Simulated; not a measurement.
# PH (triplet): from Hartree-Fock to the top rungs at distance P1–H2 = 1.937 Å, aug-cc-pVDZ

How much of the correlation energy of PH (triplet) does each wave-function method recover here?

The runs use an electronic-structure code, Gaussian basis; aug-cc-pVDZ, core rule «outside noble gas», up to 5 orbitals frozen.

Plan: UHF; CCSD(T) on ROHF; CCSD(T) on UHF; BCCD(T) on ROHF; CISD; CCSDT(Q) on ROHF; CCSDT(Q) on UHF; CASSCF and MRCISD+Q, 4 electrons in 4 orbitals; CASSCF and NEVPT2, 4 electrons in 4 orbitals; CASSCF and MRCISD+Q, 6 electrons in 5 orbitals; CASSCF and NEVPT4(SD), 6 electrons in 5 orbitals; CASSCF and NEVPT2, 6 electrons in 5 orbitals; Full CI.

19 further runs of the same task are left out: 1 for a known fault of the program, 16 that didn't finish, 2 set aside as unsound or not needed.

## 1. The geometry

The geometry derives from a PBE0/def2-TZVP stationary point (not a proven minimum). One bond is set to the value named and the two fragments are kept rigid.

2 atoms, charge 0, spin multiplicity 3.

Atoms are counted from 1 here; the program's logs count them from 0.

No contacts short enough for the rule that draws bonds.

Coordinates:

```xyz
2
charge 0, multiplicity 3
P     0.0000    0.0000    0.0000
H     0.0000    0.0000    1.9370
```

In the tables R marks a restricted open-shell determinant and U an unrestricted one; 'pair' is the active space of 4 electrons in 4 orbitals; 'valence' is the active space of 6 electrons in 5 orbitals; energies count from the table's Hartree-Fock row.

## 2. UHF

Contents of in.yaml:

```yaml
crystal:
  periodic: [false, false, false]
  atoms:
    - {symbol: P, position_ang: [0.000000, 0.000000, 0.000000]}
    - {symbol: H, position_ang: [0.000000, 0.000000, 1.937000]}
basis:
  gaussian: {orbitals: aug-cc-pVDZ}
magnetization: {spin_polarized: true, initial_magnetization: 2}
hamiltonian: {xc: hf}
output: {orbitals: {seedname: orbitals}}
```

Command:

```
> dft run in.yaml --threads 1 --pin off --events-out ev --progress --plain --max-ram 2393MiB
```

The program printed:

```text
Functional definition: HF
  name "HF"
  cite "Fock, Z. Phys. 61, 126 (1930) doi:10.1007/BF01340294"
  parent pbe
  exchange = exact_x
  correlation = 0
363 factors; integrals over basis functions are off by at most 1.7e-3 eV
mean field evaluation 1: about -9285.1192 eV, gradient 4.8e0 eV
mean field evaluation 2: about -9285.1192 eV, gradient 4.8e0 eV
mean field evaluation 4: about -9285.4913 eV, gradient 7.5e-1 eV
mean field evaluation 8: about -9285.5566 eV, gradient 3.5e-1 eV
mean field -9285.58024117 eV, -341.2387798706 hartree, gradient 8.7e-5 eV, S^2 2.230271; 0 other end points of the search recorded, 0 dependent functions left out
reference -9285.58024117 eV, -341.2387798706 hartree; 9, 7 occupied and 27, 29 virtual orbitals, 363 factors
Total energy: -9285.58024117 eV, -341.2387798706 hartree
```

Run time: 0.52 s. Hardware: 1 thread of Intel Xeon at 2.50GHz, shared host.

From the report: ⟨S²⟩ of the determinant 2.230 (pure triplet: 2.00).

## 3. CCSD(T) on ROHF

Contents of in.yaml:

```yaml
crystal:
  periodic: [false, false, false]
  atoms:
    - {symbol: P, position_ang: [0.000000, 0.000000, 0.000000]}
    - {symbol: H, position_ang: [0.000000, 0.000000, 1.937000]}
basis:
  gaussian: {orbitals: aug-cc-pVDZ}
magnetization: {spin_polarized: false, initial_magnetization: 2}
correlation: {method: ccsd_t, electrons: outside_noble_gas}
```

Launched as before.

The program printed, shortened:

```text
Functional definition: HF
  name "HF"
  cite "Fock, Z. Phys. 61, 126 (1930) doi:10.1007/BF01340294"
  parent pbe
[...]
363 factors; integrals over basis functions are off by at most 1.7e-3 eV
[...]
mean field -9285.31004252 eV, -341.2288502534 hartree, gradient 2.5e-6 eV, S^2 2.000000; 1 other end points of the search recorded, 0 dependent functions left out
determinant -9285.31004252 eV, -341.2288502534 hartree, with singles and doubles -9288.77793765 eV, -341.3562930489 hartree
determinant -9282.49736545 eV, -341.1254862774 hartree, with singles and doubles -9285.56247592 eV, -341.2381270099 hartree
5 core orbitals not correlated: weight in the atoms' cores, before any rotation towards them, 1.000 or more for the frozen orbitals, at most 0.000 for the correlated occupied ones
reference -9285.31004252 eV, -341.2288502534 hartree; 4, 2 occupied and 27, 29 virtual orbitals, 363 factors
second order -2.58877793 eV of doubles, -0.09036340 eV of singles
cycle   1  -3.44882152 eV  change   -8.0e-2 eV  update   1.8e-2
[...]
cycle  10  -3.45892536 eV  change   -1.7e-6 eV  update   7.3e-6
perturbative correction -0.11182811 eV, -0.0041096071 hartree
Total energy: -9288.88079598 eV, -341.3600730228 hartree
```

Run time: 1.8 s. Hardware: 1 thread of Intel Xeon at 2.50GHz, shared host.

From the report: correlation -3.5708 eV; T1 0.033; largest double amplitude 0.09.

## 4. CCSD(T) on UHF

in.yaml: that of step 3 with these lines changed.

```diff
@@ -7,3 +7,3 @@
   gaussian: {orbitals: aug-cc-pVDZ}
-magnetization: {spin_polarized: false, initial_magnetization: 2}
+magnetization: {spin_polarized: true, initial_magnetization: 2}
 correlation: {method: ccsd_t, electrons: outside_noble_gas}
```

Launched as before.

The program printed, shortened:

```text
Functional definition: HF
  name "HF"
  cite "Fock, Z. Phys. 61, 126 (1930) doi:10.1007/BF01340294"
  parent pbe
[...]
363 factors; integrals over basis functions are off by at most 1.7e-3 eV
[...]
mean field -9285.58024117 eV, -341.2387798706 hartree, gradient 1.8e-6 eV, S^2 2.230251; 2 other end points of the search recorded, 0 dependent functions left out
determinant -9285.58024117 eV, -341.2387798706 hartree, with singles and doubles -9288.77466692 eV, -341.3561728516 hartree
determinant -9282.66843408 eV, -341.1317729337 hartree, with singles and doubles -9285.56695519 eV, -341.2382916198 hartree
determinant -9282.19705046 eV, -341.1144499054 hartree, with singles and doubles -9284.52130808 eV, -341.1998647975 hartree
5 core orbitals not correlated: weight in the atoms' cores, before any rotation towards them, 1.000 or more for the frozen orbitals, at most 0.000 for the correlated occupied ones
reference -9285.58024117 eV, -341.2387798706 hartree; 4, 2 occupied and 27, 29 virtual orbitals, 363 factors
second order -2.34896307 eV of doubles, -0.00000000 eV of singles
cycle   1  -3.18258402 eV  change   -7.9e-2 eV  update   1.7e-2
[...]
cycle  11  -3.19653628 eV  change    5.6e-6 eV  update   3.4e-6
perturbative correction -0.10086659 eV, -0.0037067788 hartree
Total energy: -9288.87764404 eV, -341.3599571911 hartree
```

Run time: 2.2 s. Hardware: 1 thread of Intel Xeon at 2.50GHz, shared host.

From the report: ⟨S²⟩ of the determinant 2.230 (pure triplet: 2.00); correlation -3.2974 eV; T1 0.052; largest double amplitude 0.11.

## 5. BCCD(T) on ROHF

Contents of in.yaml:

```yaml
crystal:
  periodic: [false, false, false]
  atoms:
    - {symbol: P, position_ang: [0.000000, 0.000000, 0.000000]}
    - {symbol: H, position_ang: [0.000000, 0.000000, 1.937000]}
basis:
  gaussian: {orbitals: aug-cc-pVDZ}
magnetization: {spin_polarized: false, initial_magnetization: 2}
correlation: {method: bccd_t, electrons: outside_noble_gas}
```

Launched as before.

The program printed, shortened:

```text
Functional definition: HF
  name "HF"
  cite "Fock, Z. Phys. 61, 126 (1930) doi:10.1007/BF01340294"
  parent pbe
[...]
363 factors; integrals over basis functions are off by at most 1.7e-3 eV
[...]
mean field -9285.31004252 eV, -341.2288502534 hartree, gradient 2.5e-6 eV, S^2 2.000000; 1 other end points of the search recorded, 0 dependent functions left out
determinant -9285.31004252 eV, -341.2288502534 hartree, with singles and doubles -9288.77793765 eV, -341.3562930489 hartree
determinant -9282.49736545 eV, -341.1254862774 hartree, with singles and doubles -9285.56247592 eV, -341.2381270099 hartree
5 core orbitals not correlated: weight in the atoms' cores, before any rotation towards them, 1.000 or more for the frozen orbitals, at most 0.000 for the correlated occupied ones
reference -9285.31004252 eV, -341.2288502534 hartree; 4, 2 occupied and 27, 29 virtual orbitals, 363 factors
second order -2.58877793 eV of doubles, -0.09036340 eV of singles
cycle   1  -3.45754340 eV  change   -8.8e-2 eV  update   2.0e-2
[...]
cycle  11  -3.46124742 eV  change    2.2e-6 eV  update   6.9e-6
perturbative correction -0.10986487 eV, -0.0040374595 hartree
Total energy: -9288.88115481 eV, -341.3600862093 hartree
```

Run time: 2.5 s. Hardware: 1 thread of Intel Xeon at 2.50GHz, shared host.

From the report: correlation -3.5711 eV; largest double amplitude 0.10.

## 6. CISD

in.yaml: that of step 5 with these lines changed.

```diff
@@ -8,2 +8,2 @@
 magnetization: {spin_polarized: false, initial_magnetization: 2}
-correlation: {method: bccd_t, electrons: outside_noble_gas}
+correlation: {active_space: {ras: {orbitals: [2, 2, 27], electrons: 6, max_holes: 2, max_particles: 2}, fixed_orbitals: true}}
```

Launched as before.

The program printed:

```text
Functional definition: HF
  name "HF"
  cite "Fock, Z. Phys. 61, 126 (1930) doi:10.1007/BF01340294"
  parent pbe
  exchange = exact_x
  correlation = 0
363 factors; integrals over basis functions are off by at most 1.7e-3 eV
mean field evaluation 1: about -9284.9446 eV, gradient 5.3e0 eV
mean field evaluation 2: about -9284.9445 eV, gradient 5.3e0 eV
mean field evaluation 4: about -9285.3057 eV, gradient 6.4e-1 eV
mean field evaluation 8: about -9285.3100 eV, gradient 9.3e-5 eV
mean field -9285.31004252 eV, -341.2288502534 hartree, gradient 2.5e-6 eV, S^2 2.000000; 0 other end points of the search recorded, 0 dependent functions left out
reference -9285.31004252 eV, -341.2288502534 hartree; 9, 7 occupied and 27, 29 virtual orbitals, 363 factors
state -9288.64715604 eV, -341.3514869132 hartree
Total energy: -9288.64715604 eV, -341.3514869132 hartree
```

It took 1.9 s on 1 thread of Intel Xeon at 2.50GHz, shared host.

From the report: 7,600 determinants.

## 7. CCSDT(Q) on ROHF

in.yaml: that of step 6 with these lines changed.

```diff
@@ -8,2 +8,2 @@
 magnetization: {spin_polarized: false, initial_magnetization: 2}
-correlation: {active_space: {ras: {orbitals: [2, 2, 27], electrons: 6, max_holes: 2, max_particles: 2}, fixed_orbitals: true}}
+correlation: {method: ccsdt_q, electrons: outside_noble_gas}
```

Same command.

The program printed, shortened:

```text
Functional definition: HF
  name "HF"
  cite "Fock, Z. Phys. 61, 126 (1930) doi:10.1007/BF01340294"
  parent pbe
[...]
598 factors; integrals over basis functions are off by at most 1.5e-7 eV
[...]
mean field -9285.31004496 eV, -341.2288503432 hartree, gradient 2.5e-6 eV, S^2 2.000000; 1 other end points of the search recorded, 0 dependent functions left out
determinant -9285.31004496 eV, -341.2288503432 hartree, with singles and doubles -9288.77794570 eV, -341.3562933446 hartree
determinant -9282.49737397 eV, -341.1254865907 hartree, with singles and doubles -9285.56248645 eV, -341.2381273966 hartree
5 core orbitals not correlated: weight in the atoms' cores, before any rotation towards them, 1.000 or more for the frozen orbitals, at most 0.000 for the correlated occupied ones
reference -9285.31004496 eV, -341.2288503432 hartree; 4, 2 occupied and 27, 29 virtual orbitals, 598 factors
second order -2.58879100 eV of doubles, -0.09036332 eV of singles
cycle   1  -3.20058188 eV  change   -5.2e-1 eV  update   7.4e-2
[...]
cycle  17  -3.60024687 eV  change   -5.4e-7 eV  update   2.9e-7
perturbative correction -0.00515035 eV, -0.0001892718 hartree
Total energy: -9288.91544218 eV, -341.3613462470 hartree
```

Wall time 9.5 s (1 thread of Intel Xeon at 2.50GHz, shared host).

From the report: correlation -3.6054 eV; T1 0.033; largest double amplitude 0.10.

## 8. CCSDT(Q) on UHF

in.yaml: that of step 7 with these lines changed.

```diff
@@ -7,3 +7,3 @@
   gaussian: {orbitals: aug-cc-pVDZ}
-magnetization: {spin_polarized: false, initial_magnetization: 2}
+magnetization: {spin_polarized: true, initial_magnetization: 2}
 correlation: {method: ccsdt_q, electrons: outside_noble_gas}
```

Launched as before.

The program printed, shortened:

```text
Functional definition: HF
  name "HF"
  cite "Fock, Z. Phys. 61, 126 (1930) doi:10.1007/BF01340294"
  parent pbe
[...]
598 factors; integrals over basis functions are off by at most 1.5e-7 eV
[...]
mean field -9285.58024238 eV, -341.2387799152 hartree, gradient 1.8e-6 eV, S^2 2.230250; 2 other end points of the search recorded, 0 dependent functions left out
determinant -9285.58024238 eV, -341.2387799152 hartree, with singles and doubles -9288.77467410 eV, -341.3561731155 hartree
determinant -9282.66844148 eV, -341.1317732056 hartree, with singles and doubles -9285.56696409 eV, -341.2382919471 hartree
determinant -9282.19705712 eV, -341.1144501502 hartree, with singles and doubles -9284.52130909 eV, -341.1998648346 hartree
5 core orbitals not correlated: weight in the atoms' cores, before any rotation towards them, 1.000 or more for the frozen orbitals, at most 0.000 for the correlated occupied ones
reference -9285.58024238 eV, -341.2387799152 hartree; 4, 2 occupied and 27, 29 virtual orbitals, 598 factors
second order -2.34897371 eV of doubles, -0.00000000 eV of singles
cycle   1  -2.83394576 eV  change   -4.8e-1 eV  update   7.2e-2
[...]
cycle  20  -3.33098035 eV  change    1.9e-7 eV  update   1.1e-7
perturbative correction -0.00458703 eV, -0.0001685703 hartree
Total energy: -9288.91580976 eV, -341.3613597555 hartree
```

It took 10 s on 1 thread of Intel Xeon at 2.50GHz, shared host.

From the report: ⟨S²⟩ of the determinant 2.230 (pure triplet: 2.00); correlation -3.3356 eV; T1 0.057; largest double amplitude 0.12.

(Continued in part 2 of 2.)
